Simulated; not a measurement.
### Question
Ni (fcc (Cu type), space group No. 225) is relaxed with r²SCAN+D4 in a plane-wave PAW code. What lattice parameters of the conventional cell result?

### Answer
a = 3.470 Å.

Measured, for comparison: a (Å) 3.508 [static lattice; 0 K; as given in Daniel Mejia-Rodriguez, S. B. Trickey, Physical review. B. (2018), arXiv:1807.09216] against 3.470. The calculation is for a static lattice.

Space group Fm-3m (fcc (Cu type)). The cell was relaxed with r²SCAN+D4 under the symmetry of its start. Spin order of the final state: ferromagnetic, chosen from 3 collinear starts compared on coarse meshes (ties went to the first, and starts can fall back to one state), not a proven ground state. Textbook magnetic order: ferromagnetic. Other orbital occupations within this spin state were not tried. The pairwise dispersion correction was not fitted to metals.

Potentials: the earlier of the program's two PAW sets. The files were generated under PBE; for other functionals the program regenerates the frozen cores, and for LDA and PBEsol the local potential too.
